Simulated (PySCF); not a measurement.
PySCF input (PW6B95/def2-TZVPD):

```python
from pyscf import gto, scf, dft

mol = gto.M(
    atom='''
    C    -1.12170049   -0.06477832   -0.00321981
    S     0.70892160    0.04094030    0.00203494
    H    -1.49834475   -0.72773810   -0.79531264
    H    -1.51919535   -0.45321230    0.94541316
    H    -1.59500260    0.91457557   -0.16334069
    ''',
    basis='def2-tzvpd',
    charge=-1,
    spin=0,
    verbose=4,
)

mf = dft.RKS(mol, xc='pw6b95').density_fit(auxbasis='def2-universal-jkfit')
mf.grids.level = 3
mf.conv_tol = 1e-9
mf.max_cycle = 100
mf.max_memory = 1500
mf.kernel()
if not mf.converged:
    mf = mf.newton()
    mf.kernel(mf.make_rdm1())
mf.analyze()
```

Output:

```
PySCF version 2.14.0

[INPUT] verbose = 4
[INPUT] num. atoms = 5
[INPUT] num. electrons = 26
[INPUT] charge = -1
[INPUT] spin (= nelec alpha-beta = 2S) = 0
[INPUT] symmetry False subgroup None
[INPUT] Mole.unit = angstrom
[INPUT] Symbol           X                Y                Z      unit          X                Y                Z       unit  Magmom
[INPUT]  1 C     -1.121700490000  -0.064778320000  -0.003219810000 AA   -2.119706719890  -0.122413283609  -0.006084559073 Bohr   0.0
[INPUT]  2 S      0.708921600000   0.040940300000   0.002034940000 AA    1.339667667788   0.077365954458   0.003845479280 Bohr   0.0
[INPUT]  3 H     -1.498344750000  -0.727738100000  -0.795312640000 AA   -2.831461217680  -1.375225699411  -1.502923073005 Bohr   0.0
[INPUT]  4 H     -1.519195350000  -0.453212300000   0.945413160000 AA   -2.870863141213  -0.856447123284   1.786571946960 Bohr   0.0
[INPUT]  5 H     -1.595002600000   0.914575570000  -0.163340690000 AA   -3.014118081969   1.728297347518  -0.308669169097 Bohr   0.0

nuclear repulsion = 47.5543093294612
number of shells = 44
number of NR pGTOs = 157
number of NR cGTOs = 110
basis = def2-tzvpd
ecp = {}

******** <class 'pyscf.df.df_jk.DFRKS'> ********
method = DFRKS
initial guess = minao
damping factor = 0
level_shift factor = 0
DIIS = <class 'pyscf.scf.diis.CDIIS'>
diis_start_cycle = 1
diis_space = 8
diis_damp = 0
SCF conv_tol = 1e-09
SCF conv_tol_grad = None
SCF max_cycles = 100
direct_scf = False
XC library pyscf.dft.libxc version 7.1.2
    S. Lehtola, C. Steigemann, M. J. T. Oliveira, and M. A. L. Marques,  SoftwareX 7, 1–5 (2018)
XC functionals = pw6b95
    Y. Zhao and D. G. Truhlar,  J. Phys. Chem. A 109, 5656 (2005)
radial grids:
    Treutler-Ahlrichs [JCP 102, 346 (1995); DOI:10.1063/1.469408] (M4) radial grids

becke partition: Becke, JCP 88, 2547 (1988); DOI:10.1063/1.454033
pruning grids: <function nwchem_prune>
grids dens level: 3
symmetrized grids: False
atomic radii adjust function: <function treutler_atomic_radii_adjust>
small_rho_cutoff = 0
Set gradient conv threshold to 3.16228e-05
Initial guess from minao.
tot grids = 62424
******** <class 'pyscf.df.df.DF'> ********
auxbasis = def2-universal-jkfit
init E= -438.366099598031
  HOMO = -0.270536768374891  LUMO = -0.0307326725888757  gap/eV = 6.52540
cycle= 1 E= -438.43771631858  delta_E= -0.0716  |g|= 0.445  |ddm|= 1.56
  HOMO = 0.128055673330843  LUMO = 0.164616222024716  gap/eV = 0.99486
cycle= 2 E= -438.306354880968  delta_E= 0.131  |g|= 0.773  |ddm|=  1.9
  HOMO = 0.00534699089948411  LUMO = 0.152922761936  gap/eV = 4.01574
cycle= 3 E= -438.521821008921  delta_E= -0.215  |g|= 0.0409  |ddm|= 1.27
  HOMO = 0.00816710078524859  LUMO = 0.154041243159441  gap/eV = 3.96944
cycle= 4 E= -438.522108800262  delta_E= -0.000288  |g|= 0.0214  |ddm|= 0.108
  HOMO = 0.00736966606958149  LUMO = 0.153989647510057  gap/eV = 3.98973
cycle= 5 E= -438.522207489421  delta_E= -9.87e-05  |g|= 0.00629  |ddm|= 0.0423
  HOMO = 0.00736408502548731  LUMO = 0.153868609954765  gap/eV = 3.98659
cycle= 6 E= -438.522217294935  delta_E= -9.81e-06  |g|= 0.00217  |ddm|= 0.00792
  HOMO = 0.00717756394840212  LUMO = 0.153830963834394  gap/eV = 3.99064
cycle= 7 E= -438.52221867574  delta_E= -1.38e-06  |g|= 0.000125  |ddm|= 0.00307
  HOMO = 0.00716033171555887  LUMO = 0.153832913683266  gap/eV = 3.99116
cycle= 8 E= -438.522218682443  delta_E= -6.7e-09  |g|= 2.79e-05  |ddm|= 0.000531
  HOMO = 0.00716815334904684  LUMO = 0.153833878870743  gap/eV = 3.99098
cycle= 9 E= -438.522218682777  delta_E= -3.33e-10  |g|= 2.63e-06  |ddm|= 9.55e-05
  HOMO = 0.00716869402630169  LUMO = 0.153834373470338  gap/eV = 3.99098
Extra cycle  E= -438.522218682777  delta_E= -2.27e-13  |g|= 1.23e-06  |ddm|= 1.63e-05
converged SCF energy = -438.522218682777
**** SCF Summaries ****
Total Energy =                        -438.522218682776895
Nuclear Repulsion Energy =              47.554309329461212
One-electron Energy =                 -704.097840603888244
Two-electron Energy =                  218.021312591650172
Two-electron Coulomb Energy =          250.828790216454280
DFT Exchange-Correlation Energy =      -32.807477624804100
HOMO-LUMO gap [eV] =                     3.990976419237240
**** MO energy ****
MO #1   energy= -88.9444937472845  occ= 2
MO #2   energy= -10.1116660464413  occ= 2
MO #3   energy= -7.74673150609767  occ= 2
MO #4   energy= -5.6839260636217   occ= 2
MO #5   energy= -5.67668915963855  occ= 2
MO #6   energy= -5.67668869113501  occ= 2
MO #7   energy= -0.548602190144649 occ= 2
MO #8   energy= -0.389973216015644 occ= 2
MO #9   energy= -0.229824435965775 occ= 2
MO #10  energy= -0.229823492988445 occ= 2
MO #11  energy= -0.128958141994595 occ= 2
MO #12  energy= 0.0071675874035479 occ= 2
MO #13  energy= 0.00716869402630169 occ= 2
MO #14  energy= 0.153834373470338  occ= 0
MO #15  energy= 0.16298610116189   occ= 0
MO #16  energy= 0.176409575182047  occ= 0
MO #17  energy= 0.176410763589771  occ= 0
MO #18  energy= 0.228069036063481  occ= 0
MO #19  energy= 0.251930263312619  occ= 0
MO #20  energy= 0.251930846529678  occ= 0
MO #21  energy= 0.287197825500446  occ= 0
MO #22  energy= 0.287199851667062  occ= 0
MO #23  energy= 0.30296402245459   occ= 0
MO #24  energy= 0.339547240411131  occ= 0
MO #25  energy= 0.351937347053337  occ= 0
MO #26  energy= 0.351939551423154  occ= 0
MO #27  energy= 0.387587361816178  occ= 0
MO #28  energy= 0.387589050759753  occ= 0
MO #29  energy= 0.399723434919497  occ= 0
MO #30  energy= 0.416611216521656  occ= 0
MO #31  energy= 0.424413859624432  occ= 0
MO #32  energy= 0.424414082513617  occ= 0
MO #33  energy= 0.451933770797088  occ= 0
MO #34  energy= 0.462638739315215  occ= 0
MO #35  energy= 0.474072150516062  occ= 0
MO #36  energy= 0.474073450295518  occ= 0
MO #37  energy= 0.507821144059491  occ= 0
MO #38  energy= 0.534701746382479  occ= 0
MO #39  energy= 0.53470337778575   occ= 0
MO #40  energy= 0.55869456918971   occ= 0
MO #41  energy= 0.558696466439459  occ= 0
MO #42  energy= 0.589919271465657  occ= 0
MO #43  energy= 0.665453901705961  occ= 0
MO #44  energy= 0.665457504221392  occ= 0
MO #45  energy= 0.704322316058059  occ= 0
MO #46  energy= 0.704324207656624  occ= 0
MO #47  energy= 0.745185637391025  occ= 0
MO #48  energy= 0.77744726865803   occ= 0
MO #49  energy= 0.777447703377023  occ= 0
MO #50  energy= 0.807308332194488  occ= 0
MO #51  energy= 0.864870460077253  occ= 0
MO #52  energy= 0.874581441278301  occ= 0
MO #53  energy= 0.874583390745224  occ= 0
MO #54  energy= 0.927693716028624  occ= 0
MO #55  energy= 0.927695113174851  occ= 0
MO #56  energy= 0.93824429060581   occ= 0
MO #57  energy= 1.1209295897756    occ= 0
MO #58  energy= 1.12093283225108   occ= 0
MO #59  energy= 1.26414529909174   occ= 0
MO #60  energy= 1.27719939125419   occ= 0
MO #61  energy= 1.27720374499951   occ= 0
MO #62  energy= 1.38206238038892   occ= 0
MO #63  energy= 1.81238357608937   occ= 0
MO #64  energy= 1.82337534146819   occ= 0
MO #65  energy= 1.82337639669646   occ= 0
MO #66  energy= 1.84194200738575   occ= 0
MO #67  energy= 1.89075771172447   occ= 0
MO #68  energy= 1.89075844227257   occ= 0
MO #69  energy= 1.90499265765228   occ= 0
MO #70  energy= 1.90499327645404   occ= 0
MO #71  energy= 1.91116186377393   occ= 0
MO #72  energy= 1.94703531086211   occ= 0
MO #73  energy= 1.98487699931877   occ= 0
MO #74  energy= 1.98768523234514   occ= 0
MO #75  energy= 1.98768649860713   occ= 0
MO #76  energy= 2.04930734435464   occ= 0
MO #77  energy= 2.04930952053447   occ= 0
MO #78  energy= 2.06809482817061   occ= 0
MO #79  energy= 2.22283784546207   occ= 0
MO #80  energy= 2.22284200255688   occ= 0
MO #81  energy= 2.23758770599805   occ= 0
MO #82  energy= 2.27982018370543   occ= 0
MO #83  energy= 2.36949354222274   occ= 0
MO #84  energy= 2.36949686980579   occ= 0
MO #85  energy= 2.47301417428316   occ= 0
MO #86  energy= 2.67505207230083   occ= 0
MO #87  energy= 2.67505734552564   occ= 0
MO #88  energy= 2.77701053129132   occ= 0
MO #89  energy= 2.77702149513405   occ= 0
MO #90  energy= 2.86010932897346   occ= 0
MO #91  energy= 2.86011368401692   occ= 0
MO #92  energy= 3.01322072512897   occ= 0
MO #93  energy= 3.24630469268341   occ= 0
MO #94  energy= 3.34436060607834   occ= 0
MO #95  energy= 3.34436813914407   occ= 0
MO #96  energy= 3.48197100038801   occ= 0
MO #97  energy= 3.58287116947141   occ= 0
MO #98  energy= 3.58287266954644   occ= 0
MO #99  energy= 3.72622051122422   occ= 0
MO #100 energy= 3.83548273104771   occ= 0
MO #101 energy= 3.83548830138803   occ= 0
MO #102 energy= 3.86643988586703   occ= 0
MO #103 energy= 4.47929756831437   occ= 0
MO #104 energy= 4.47930344355179   occ= 0
MO #105 energy= 4.61843174782498   occ= 0
MO #106 energy= 9.25137312920431   occ= 0
MO #107 energy= 9.25137848634398   occ= 0
MO #108 energy= 9.59954819909215   occ= 0
MO #109 energy= 19.4420827627274   occ= 0
MO #110 energy= 22.4479994598579   occ= 0
 ** Mulliken pop on meta-lowdin orthogonal AOs  **
 ** Mulliken pop  **
pop of  0 C 1s            1.99993
pop of  0 C 2s            1.07340
pop of  0 C 3s            0.00307
pop of  0 C 4s            0.00338
pop of  0 C 5s            0.00092
pop of  0 C 6s            0.00024
pop of  0 C 2px           1.06213
pop of  0 C 2py           1.10996
pop of  0 C 2pz           1.11012
pop of  0 C 3px           0.00052
pop of  0 C 3py           0.00197
pop of  0 C 3pz           0.00197
pop of  0 C 4px           0.00023
pop of  0 C 4py           0.00005
pop of  0 C 4pz           0.00005
pop of  0 C 3dxy          0.00391
pop of  0 C 3dyz          0.00060
pop of  0 C 3dz^2         0.00066
pop of  0 C 3dxz          0.00383
pop of  0 C 3dx2-y2       0.00090
pop of  0 C 4dxy          0.00151
pop of  0 C 4dyz          0.00022
pop of  0 C 4dz^2         0.00025
pop of  0 C 4dxz          0.00151
pop of  0 C 4dx2-y2       0.00034
pop of  0 C 5dxy          0.00427
pop of  0 C 5dyz          0.00039
pop of  0 C 5dz^2         0.00036
pop of  0 C 5dxz          0.00411
pop of  0 C 5dx2-y2       0.00048
pop of  0 C 4f-3          0.00005
pop of  0 C 4f-2          0.00005
pop of  0 C 4f-1          0.00076
pop of  0 C 4f+0          0.00013
pop of  0 C 4f+1          0.00052
pop of  0 C 4f+2          0.00010
pop of  0 C 4f+3          0.00098
pop of  1 S 1s            1.99999
pop of  1 S 2s            1.99976
pop of  1 S 3s            1.85172
pop of  1 S 4s            0.00699
pop of  1 S 5s            0.00056
pop of  1 S 6s            0.00017
pop of  1 S 2px           1.99987
pop of  1 S 2py           1.99994
pop of  1 S 2pz           1.99994
pop of  1 S 3px           1.03497
pop of  1 S 3py           1.92420
pop of  1 S 3pz           1.92717
pop of  1 S 4px           0.00194
pop of  1 S 4py           0.02831
pop of  1 S 4pz           0.02840
pop of  1 S 5px           0.00061
pop of  1 S 5py           0.00427
pop of  1 S 5pz           0.00429
pop of  1 S 6px           0.00028
pop of  1 S 6py           0.00057
pop of  1 S 6pz           0.00057
pop of  1 S 7px           0.00008
pop of  1 S 7py           0.00032
pop of  1 S 7pz           0.00032
pop of  1 S 3dxy          0.00084
pop of  1 S 3dyz          0.00005
pop of  1 S 3dz^2         0.00224
pop of  1 S 3dxz          0.00075
pop of  1 S 3dx2-y2       0.00657
pop of  1 S 4dxy          0.00110
pop of  1 S 4dyz          0.00003
pop of  1 S 4dz^2         0.00004
pop of  1 S 4dxz          0.00109
pop of  1 S 4dx2-y2       0.00009
pop of  1 S 5dxy          0.00165
pop of  1 S 5dyz          0.00004
pop of  1 S 5dz^2         0.00006
pop of  1 S 5dxz          0.00163
pop of  1 S 5dx2-y2       0.00015
pop of  1 S 4f-3          0.00025
pop of  1 S 4f-2          0.00000
pop of  1 S 4f-1          0.00002
pop of  1 S 4f+0          0.00010
pop of  1 S 4f+1          0.00014
pop of  1 S 4f+2          0.00017
pop of  1 S 4f+3          0.00023
pop of  2 H 1s            0.91527
pop of  2 H 2s            0.00358
pop of  2 H 3s            0.00220
pop of  2 H 2px           0.00119
pop of  2 H 2py           0.00021
pop of  2 H 2pz           0.00035
pop of  2 H 3px           0.00109
pop of  2 H 3py           0.00036
pop of  2 H 3pz           0.00031
pop of  3 H 1s            0.91527
pop of  3 H 2s            0.00358
pop of  3 H 3s            0.00220
pop of  3 H 2px           0.00118
pop of  3 H 2py           0.00007
pop of  3 H 2pz           0.00050
pop of  3 H 3px           0.00111
pop of  3 H 3py           0.00036
pop of  3 H 3pz           0.00029
pop of  4 H 1s            0.91527
pop of  4 H 2s            0.00358
pop of  4 H 3s            0.00220
pop of  4 H 2px           0.00114
pop of  4 H 2py           0.00059
pop of  4 H 2pz           0.00002
pop of  4 H 3px           0.00116
pop of  4 H 3py           0.00024
pop of  4 H 3pz           0.00035
 ** Mulliken atomic charges  **
charge of    0C =     -0.39386
charge of    1S =     -0.83247
charge of    2H =      0.07544
charge of    3H =      0.07544
charge of    4H =      0.07544

WARN: System has nonzero charge -1; the dipole moment is origin-dependent.
Location of origin: [0. 0. 0.]

Dipole moment(X, Y, Z, Debye): -3.28509, -0.18970, -0.00942
```
